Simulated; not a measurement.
# NH3Cl (doublet): B2PLYP, PBE-QIDH, RPA-PBE over a scan of the distance N1–H4 along a hydrogen transfer, cc-pVDZ, part 2 of 3

Gaussian basis; cc-pVDZ, all electrons in the functionals, frozen cores in the correlation of double hybrids and RPA. Earlier steps stand in the parts before.

## (11) PBE-QIDH, 0.942 Å

in.yaml reads:

```yaml
crystal:
  periodic: [false, false, false]
  atoms:
    - {symbol: N, position_ang: [-2.039274, -0.010862, -0.016905]}
    - {symbol: H, position_ang: [-2.336554, 0.956972, -0.016905]}
    - {symbol: H, position_ang: [-2.336553, -0.413161, 0.863355]}
    - {symbol: H, position_ang: [-1.097274, -0.010861, -0.016905]}
    - {symbol: Cl, position_ang: [0.969726, -0.010861, -0.016905]}
basis:
  gaussian: {orbitals: cc-pVDZ}
magnetization: {spin_polarized: true, initial_magnetization: 1}
hamiltonian: {xc: {name: PBE-QIDH}}
correlation: {electrons: outside_noble_gas}
```

Started as:

```console
dft run in.yaml --threads 1 --pin off --events-out ev --progress --plain --max-ram 2393MiB
```

Log, shortened:

```text
Functional definition: PBE-QIDH
  name "PBE-QIDH"
  cite "Brémond, Sancho-García, Pérez-Jiménez & Adamo, J. Chem. Phys. 141, 031101 (2014) doi:10.1063/1.4890314"
  cite "Perdew, Burke & Ernzerhof, Phys. Rev. Lett. 77, 3865 (1996) doi:10.1103/PhysRevLett.77.3865"
[...]
458 factors; integrals over basis functions are off by at most 1.1e-3 eV
[...]
mean field -14047.44371707 eV, -516.2340349028 hartree, gradient 2.3e-6 eV, S^2 0.755253; 4 other end points of the search recorded, 0 dependent functions left out
6 core orbitals not correlated: weight in the atoms' cores, before any rotation towards them, 1.000 or more for the frozen orbitals, at most 0.000 for the correlated occupied ones
reference -14047.44372441 eV, -516.2340351727 hartree; 8, 7 occupied and 33, 34 virtual orbitals, 458 factors
second order -9.16717575 eV of doubles, -0.00000000 eV of singles
Total energy: -14050.49944966 eV, -516.3463310043 hartree
```

It took 2.3 s on 1 thread of Intel Xeon 6975P-C, shared host.

From the report: ⟨S²⟩ of the determinant 0.755 (pure doublet: 0.75).

## (12) PBE-QIDH, 1.012 Å

in.yaml reads:

```yaml
crystal:
  periodic: [false, false, false]
  atoms:
    - {symbol: N, position_ang: [-2.040627, -0.010862, -0.016905]}
    - {symbol: H, position_ang: [-2.337907, 0.956972, -0.016905]}
    - {symbol: H, position_ang: [-2.337906, -0.413161, 0.863355]}
    - {symbol: H, position_ang: [-1.028167, -0.010861, -0.016905]}
    - {symbol: Cl, position_ang: [0.968373, -0.010861, -0.016905]}
basis:
  gaussian: {orbitals: cc-pVDZ}
magnetization: {spin_polarized: true, initial_magnetization: 1}
hamiltonian: {xc: {name: PBE-QIDH}}
correlation: {electrons: outside_noble_gas}
```

The command is unchanged.

Log, shortened:

```text
Functional definition: PBE-QIDH
  name "PBE-QIDH"
  cite "Brémond, Sancho-García, Pérez-Jiménez & Adamo, J. Chem. Phys. 141, 031101 (2014) doi:10.1063/1.4890314"
  cite "Perdew, Burke & Ernzerhof, Phys. Rev. Lett. 77, 3865 (1996) doi:10.1103/PhysRevLett.77.3865"
[...]
458 factors; integrals over basis functions are off by at most 1.4e-3 eV
[...]
mean field -14047.55185511 eV, -516.2380089026 hartree, gradient 1.5e-6 eV, S^2 0.756999; 4 other end points of the search recorded, 0 dependent functions left out
6 core orbitals not correlated: weight in the atoms' cores, before any rotation towards them, 1.000 or more for the frozen orbitals, at most 0.000 for the correlated occupied ones
reference -14047.55186239 eV, -516.2380091701 hartree; 8, 7 occupied and 33, 34 virtual orbitals, 458 factors
second order -9.28675688 eV of doubles, -0.00000000 eV of singles
Total energy: -14050.64744801 eV, -516.3517698436 hartree
```

Wall time 3.3 s (1 thread of Intel Xeon 6975P-C, shared host).

From the report: ⟨S²⟩ of the determinant 0.757 (pure doublet: 0.75).

## (13) PBE-QIDH, 1.105 Å

in.yaml reads:

```yaml
crystal:
  periodic: [false, false, false]
  atoms:
    - {symbol: N, position_ang: [-2.042404, -0.010862, -0.016905]}
    - {symbol: H, position_ang: [-2.339684, 0.956972, -0.016905]}
    - {symbol: H, position_ang: [-2.339683, -0.413161, 0.863355]}
    - {symbol: H, position_ang: [-0.937404, -0.010861, -0.016905]}
    - {symbol: Cl, position_ang: [0.966596, -0.010861, -0.016905]}
basis:
  gaussian: {orbitals: cc-pVDZ}
magnetization: {spin_polarized: true, initial_magnetization: 1}
hamiltonian: {xc: {name: PBE-QIDH}}
correlation: {electrons: outside_noble_gas}
```

Launched as before.

Log, shortened:

```text
Functional definition: PBE-QIDH
  name "PBE-QIDH"
  cite "Brémond, Sancho-García, Pérez-Jiménez & Adamo, J. Chem. Phys. 141, 031101 (2014) doi:10.1063/1.4890314"
  cite "Perdew, Burke & Ernzerhof, Phys. Rev. Lett. 77, 3865 (1996) doi:10.1103/PhysRevLett.77.3865"
[...]
459 factors; integrals over basis functions are off by at most 1.6e-3 eV
[...]
mean field -14047.38412747 eV, -516.2318450256 hartree, gradient 3.5e-6 eV, S^2 0.764155; 4 other end points of the search recorded, 0 dependent functions left out
6 core orbitals not correlated: weight in the atoms' cores, before any rotation towards them, 1.000 or more for the frozen orbitals, at most 0.000 for the correlated occupied ones
reference -14047.38413459 eV, -516.2318452872 hartree; 8, 7 occupied and 33, 34 virtual orbitals, 459 factors
second order -9.47770693 eV of doubles, -0.00000000 eV of singles
Total energy: -14050.54337023 eV, -516.3479450557 hartree
```

Run time: 2.2 s. Hardware: 1 thread of Intel Xeon 6975P-C, shared host.

From the report: ⟨S²⟩ of the determinant 0.764 (pure doublet: 0.75).

From 1.012 Å: +2.4 kcal/mol.

## (14) PBE-QIDH, 1.197 Å

in.yaml reads:

```yaml
crystal:
  periodic: [false, false, false]
  atoms:
    - {symbol: N, position_ang: [-2.044171, -0.010862, -0.016905]}
    - {symbol: H, position_ang: [-2.341451, 0.956972, -0.016905]}
    - {symbol: H, position_ang: [-2.341450, -0.413161, 0.863355]}
    - {symbol: H, position_ang: [-0.847171, -0.010861, -0.016905]}
    - {symbol: Cl, position_ang: [0.964829, -0.010861, -0.016905]}
basis:
  gaussian: {orbitals: cc-pVDZ}
magnetization: {spin_polarized: true, initial_magnetization: 1}
hamiltonian: {xc: {name: PBE-QIDH}}
correlation: {electrons: outside_noble_gas}
```

The command is unchanged.

Log, shortened:

```text
Functional definition: PBE-QIDH
  name "PBE-QIDH"
  cite "Brémond, Sancho-García, Pérez-Jiménez & Adamo, J. Chem. Phys. 141, 031101 (2014) doi:10.1063/1.4890314"
  cite "Perdew, Burke & Ernzerhof, Phys. Rev. Lett. 77, 3865 (1996) doi:10.1103/PhysRevLett.77.3865"
[...]
462 factors; integrals over basis functions are off by at most 1.1e-3 eV
[...]
mean field -14047.10807027 eV, -516.2217001105 hartree, gradient 3.7e-6 eV, S^2 0.784070; 6 other end points of the search recorded, 0 dependent functions left out
6 core orbitals not correlated: weight in the atoms' cores, before any rotation towards them, 1.000 or more for the frozen orbitals, at most 0.000 for the correlated occupied ones
reference -14047.10807705 eV, -516.2217003599 hartree; 8, 7 occupied and 33, 34 virtual orbitals, 462 factors
second order -9.67393111 eV of doubles, -0.00000000 eV of singles
Total energy: -14050.33272076 eV, -516.3402038303 hartree
```

It took 1.9 s on 1 thread of Intel Xeon 6975P-C, shared host.

From the report: ⟨S²⟩ of the determinant 0.784 (pure doublet: 0.75).

From 1.012 Å: +7.3 kcal/mol.

## (15) PBE-QIDH, 1.290 Å

in.yaml reads:

```yaml
crystal:
  periodic: [false, false, false]
  atoms:
    - {symbol: N, position_ang: [-2.045957, -0.010862, -0.016905]}
    - {symbol: H, position_ang: [-2.343237, 0.956972, -0.016905]}
    - {symbol: H, position_ang: [-2.343236, -0.413161, 0.863355]}
    - {symbol: H, position_ang: [-0.755957, -0.010861, -0.016905]}
    - {symbol: Cl, position_ang: [0.963043, -0.010861, -0.016905]}
basis:
  gaussian: {orbitals: cc-pVDZ}
magnetization: {spin_polarized: true, initial_magnetization: 1}
hamiltonian: {xc: {name: PBE-QIDH}}
correlation: {electrons: outside_noble_gas}
```

Launched as before.

Log, shortened:

```text
Functional definition: PBE-QIDH
  name "PBE-QIDH"
  cite "Brémond, Sancho-García, Pérez-Jiménez & Adamo, J. Chem. Phys. 141, 031101 (2014) doi:10.1063/1.4890314"
  cite "Perdew, Burke & Ernzerhof, Phys. Rev. Lett. 77, 3865 (1996) doi:10.1103/PhysRevLett.77.3865"
[...]
462 factors; integrals over basis functions are off by at most 1.2e-3 eV
[...]
mean field -14046.98366674 eV, -516.2171283653 hartree, gradient 5.4e-6 eV, S^2 0.785344; 2 other end points of the search recorded, 0 dependent functions left out
6 core orbitals not correlated: weight in the atoms' cores, before any rotation towards them, 1.000 or more for the frozen orbitals, at most 0.000 for the correlated occupied ones
reference -14046.98367316 eV, -516.2171286013 hartree; 8, 7 occupied and 33, 34 virtual orbitals, 462 factors
second order -9.60492881 eV of doubles, -0.00000000 eV of singles
Total energy: -14050.18531610 eV, -516.3347868090 hartree
```

Run time: 1.4 s. Hardware: 1 thread of Intel Xeon 6975P-C, shared host.

From the report: ⟨S²⟩ of the determinant 0.785 (pure doublet: 0.75).

From 1.012 Å: +10.7 kcal/mol.

## (16) PBE-QIDH, 1.382 Å

in.yaml reads:

```yaml
crystal:
  periodic: [false, false, false]
  atoms:
    - {symbol: N, position_ang: [-2.047724, -0.010862, -0.016905]}
    - {symbol: H, position_ang: [-2.345004, 0.956972, -0.016905]}
    - {symbol: H, position_ang: [-2.345003, -0.413161, 0.863355]}
    - {symbol: H, position_ang: [-0.665724, -0.010861, -0.016905]}
    - {symbol: Cl, position_ang: [0.961276, -0.010861, -0.016905]}
basis:
  gaussian: {orbitals: cc-pVDZ}
magnetization: {spin_polarized: true, initial_magnetization: 1}
hamiltonian: {xc: {name: PBE-QIDH}}
correlation: {electrons: outside_noble_gas}
```

Same command.

Log, shortened:

```text
Functional definition: PBE-QIDH
  name "PBE-QIDH"
  cite "Brémond, Sancho-García, Pérez-Jiménez & Adamo, J. Chem. Phys. 141, 031101 (2014) doi:10.1063/1.4890314"
  cite "Perdew, Burke & Ernzerhof, Phys. Rev. Lett. 77, 3865 (1996) doi:10.1103/PhysRevLett.77.3865"
[...]
464 factors; integrals over basis functions are off by at most 1.1e-3 eV
[...]
mean field -14047.06082529 eV, -516.2199638896 hartree, gradient 3.3e-6 eV, S^2 0.768390; 2 other end points of the search recorded, 0 dependent functions left out
6 core orbitals not correlated: weight in the atoms' cores, before any rotation towards them, 1.000 or more for the frozen orbitals, at most 0.000 for the correlated occupied ones
reference -14047.06083165 eV, -516.2199641234 hartree; 8, 7 occupied and 33, 34 virtual orbitals, 464 factors
second order -9.40740406 eV of doubles, -0.00000000 eV of singles
Total energy: -14050.19663300 eV, -516.3352026976 hartree
```

Run time: 1.2 s. Hardware: 1 thread of Intel Xeon 6975P-C, shared host.

From the report: ⟨S²⟩ of the determinant 0.768 (pure doublet: 0.75).

From 1.012 Å: +10.4 kcal/mol.

## (17) PBE-QIDH, 1.474 Å

in.yaml reads:

```yaml
crystal:
  periodic: [false, false, false]
  atoms:
    - {symbol: N, position_ang: [-2.049491, -0.010862, -0.016905]}
    - {symbol: H, position_ang: [-2.346771, 0.956972, -0.016905]}
    - {symbol: H, position_ang: [-2.346770, -0.413161, 0.863355]}
    - {symbol: H, position_ang: [-0.575491, -0.010861, -0.016905]}
    - {symbol: Cl, position_ang: [0.959509, -0.010861, -0.016905]}
basis:
  gaussian: {orbitals: cc-pVDZ}
magnetization: {spin_polarized: true, initial_magnetization: 1}
hamiltonian: {xc: {name: PBE-QIDH}}
correlation: {electrons: outside_noble_gas}
```

The command is unchanged.

Log, shortened:

```text
Functional definition: PBE-QIDH
  name "PBE-QIDH"
  cite "Brémond, Sancho-García, Pérez-Jiménez & Adamo, J. Chem. Phys. 141, 031101 (2014) doi:10.1063/1.4890314"
  cite "Perdew, Burke & Ernzerhof, Phys. Rev. Lett. 77, 3865 (1996) doi:10.1103/PhysRevLett.77.3865"
[...]
463 factors; integrals over basis functions are off by at most 1.4e-3 eV
[...]
mean field -14047.23146245 eV, -516.2262346896 hartree, gradient 5.8e-6 eV, S^2 0.760671; 0 other end points of the search recorded, 0 dependent functions left out
6 core orbitals not correlated: weight in the atoms' cores, before any rotation towards them, 1.000 or more for the frozen orbitals, at most 0.000 for the correlated occupied ones
reference -14047.23146886 eV, -516.2262349252 hartree; 8, 7 occupied and 33, 34 virtual orbitals, 463 factors
second order -9.28404655 eV of doubles, -0.00000000 eV of singles
Total energy: -14050.32615105 eV, -516.3399623979 hartree
```

Run time: 1.1 s. Hardware: 1 thread of Intel Xeon 6975P-C, shared host.

From the report: ⟨S²⟩ of the determinant 0.761 (pure doublet: 0.75).

From 1.012 Å: +7.4 kcal/mol.

## (18) PBE-QIDH, 1.567 Å

in.yaml reads:

```yaml
crystal:
  periodic: [false, false, false]
  atoms:
    - {symbol: N, position_ang: [-2.051277, -0.010862, -0.016905]}
    - {symbol: H, position_ang: [-2.348557, 0.956972, -0.016905]}
    - {symbol: H, position_ang: [-2.348556, -0.413161, 0.863355]}
    - {symbol: H, position_ang: [-0.484277, -0.010861, -0.016905]}
    - {symbol: Cl, position_ang: [0.957723, -0.010861, -0.016905]}
basis:
  gaussian: {orbitals: cc-pVDZ}
magnetization: {spin_polarized: true, initial_magnetization: 1}
hamiltonian: {xc: {name: PBE-QIDH}}
correlation: {electrons: outside_noble_gas}
```

Same command.

Log, shortened:

```text
Functional definition: PBE-QIDH
  name "PBE-QIDH"
  cite "Brémond, Sancho-García, Pérez-Jiménez & Adamo, J. Chem. Phys. 141, 031101 (2014) doi:10.1063/1.4890314"
  cite "Perdew, Burke & Ernzerhof, Phys. Rev. Lett. 77, 3865 (1996) doi:10.1103/PhysRevLett.77.3865"
[...]
464 factors; integrals over basis functions are off by at most 1.2e-3 eV
[...]
mean field -14047.43134539 eV, -516.2335802521 hartree, gradient 8.2e-6 eV, S^2 0.757248; 0 other end points of the search recorded, 0 dependent functions left out
6 core orbitals not correlated: weight in the atoms' cores, before any rotation towards them, 1.000 or more for the frozen orbitals, at most 0.000 for the correlated occupied ones
reference -14047.43135190 eV, -516.2335804913 hartree; 8, 7 occupied and 33, 34 virtual orbitals, 464 factors
second order -9.18566410 eV of doubles, -0.00000000 eV of singles
Total energy: -14050.49323993 eV, -516.3461028011 hartree
```

Run time: 0.96 s. Hardware: 1 thread of Intel Xeon 6975P-C, shared host.

From the report: ⟨S²⟩ of the determinant 0.757 (pure doublet: 0.75).

From 1.012 Å: +3.6 kcal/mol.

## (19) PBE-QIDH, 1.659 Å

in.yaml reads:

```yaml
crystal:
  periodic: [false, false, false]
  atoms:
    - {symbol: N, position_ang: [-2.053044, -0.010862, -0.016905]}
    - {symbol: H, position_ang: [-2.350324, 0.956972, -0.016905]}
    - {symbol: H, position_ang: [-2.350323, -0.413161, 0.863355]}
    - {symbol: H, position_ang: [-0.394044, -0.010861, -0.016905]}
    - {symbol: Cl, position_ang: [0.955956, -0.010861, -0.016905]}
basis:
  gaussian: {orbitals: cc-pVDZ}
magnetization: {spin_polarized: true, initial_magnetization: 1}
hamiltonian: {xc: {name: PBE-QIDH}}
correlation: {electrons: outside_noble_gas}
```

Same command.

Log, shortened:

```text
Functional definition: PBE-QIDH
  name "PBE-QIDH"
  cite "Brémond, Sancho-García, Pérez-Jiménez & Adamo, J. Chem. Phys. 141, 031101 (2014) doi:10.1063/1.4890314"
  cite "Perdew, Burke & Ernzerhof, Phys. Rev. Lett. 77, 3865 (1996) doi:10.1103/PhysRevLett.77.3865"
[...]
464 factors; integrals over basis functions are off by at most 1.6e-3 eV
[...]
mean field -14047.58070739 eV, -516.2390692045 hartree, gradient 3.6e-6 eV, S^2 0.755800; 0 other end points of the search recorded, 0 dependent functions left out
6 core orbitals not correlated: weight in the atoms' cores, before any rotation towards them, 1.000 or more for the frozen orbitals, at most 0.000 for the correlated occupied ones
reference -14047.58071401 eV, -516.2390694478 hartree; 8, 7 occupied and 33, 34 virtual orbitals, 464 factors
second order -9.09722623 eV of doubles, -0.00000000 eV of singles
Total energy: -14050.61312275 eV, -516.3505084136 hartree
```

It took 1.3 s on 1 thread of Intel Xeon 6975P-C, shared host.

From the report: ⟨S²⟩ of the determinant 0.756 (pure doublet: 0.75).

From 1.012 Å: +0.8 kcal/mol.

## (20) RPA-PBE, 0.942 Å

in.yaml reads:

```yaml
crystal:
  periodic: [false, false, false]
  atoms:
    - {symbol: N, position_ang: [-2.039274, -0.010862, -0.016905]}
    - {symbol: H, position_ang: [-2.336554, 0.956972, -0.016905]}
    - {symbol: H, position_ang: [-2.336553, -0.413161, 0.863355]}
    - {symbol: H, position_ang: [-1.097274, -0.010861, -0.016905]}
    - {symbol: Cl, position_ang: [0.969726, -0.010861, -0.016905]}
basis:
  gaussian: {orbitals: cc-pVDZ}
magnetization: {spin_polarized: true, initial_magnetization: 1}
hamiltonian: {xc: {name: PBE}}
correlation: {method: rpa, electrons: outside_noble_gas}
```

The command is unchanged.

Log, shortened:

```text
Functional definition: PBE
  name "PBE"
  cite "Perdew, Burke & Ernzerhof, Phys. Rev. Lett. 77, 3865 (1996) doi:10.1103/PhysRevLett.77.3865"
  parent pbe
[...]
458 factors; integrals over basis functions are off by at most 1.1e-3 eV
[...]
mean field -14052.93754489 eV, -516.4359293516 hartree, gradient 1.9e-6 eV, S^2 0.751439; 11 other end points of the search recorded, 0 dependent functions left out
6 core orbitals not correlated: weight in the atoms' cores, before any rotation towards them, 1.000 or more for the frozen orbitals, at most 0.000 for the correlated occupied ones
reference -14030.29129428 eV, -515.6036949916 hartree; 8, 7 occupied and 33, 34 virtual orbitals, 458 factors
Total energy: -14045.28581541 eV, -516.1547334796 hartree
```

Wall time 4.9 s (1 thread of Intel Xeon 6975P-C, shared host).

From the report: ⟨S²⟩ of the determinant 0.751 (pure doublet: 0.75).

## (21) RPA-PBE, 1.012 Å

in.yaml reads:

```yaml
crystal:
  periodic: [false, false, false]
  atoms:
    - {symbol: N, position_ang: [-2.040627, -0.010862, -0.016905]}
    - {symbol: H, position_ang: [-2.337907, 0.956972, -0.016905]}
    - {symbol: H, position_ang: [-2.337906, -0.413161, 0.863355]}
    - {symbol: H, position_ang: [-1.028167, -0.010861, -0.016905]}
    - {symbol: Cl, position_ang: [0.968373, -0.010861, -0.016905]}
basis:
  gaussian: {orbitals: cc-pVDZ}
magnetization: {spin_polarized: true, initial_magnetization: 1}
hamiltonian: {xc: {name: PBE}}
correlation: {method: rpa, electrons: outside_noble_gas}
```

The command is unchanged.

Log, shortened:

```text
Functional definition: PBE
  name "PBE"
  cite "Perdew, Burke & Ernzerhof, Phys. Rev. Lett. 77, 3865 (1996) doi:10.1103/PhysRevLett.77.3865"
  parent pbe
[...]
458 factors; integrals over basis functions are off by at most 1.4e-3 eV
[...]
mean field -14053.17924235 eV, -516.4448115694 hartree, gradient 3.8e-6 eV, S^2 0.751670; 11 other end points of the search recorded, 0 dependent functions left out
6 core orbitals not correlated: weight in the atoms' cores, before any rotation towards them, 1.000 or more for the frozen orbitals, at most 0.000 for the correlated occupied ones
reference -14030.42368883 eV, -515.6085604016 hartree; 8, 7 occupied and 33, 34 virtual orbitals, 458 factors
Total energy: -14045.47372729 eV, -516.1616391137 hartree
```

It took 6 s on 1 thread of Intel Xeon 6975P-C, shared host.

From the report: ⟨S²⟩ of the determinant 0.752 (pure doublet: 0.75).

[end of part 2 of 3]
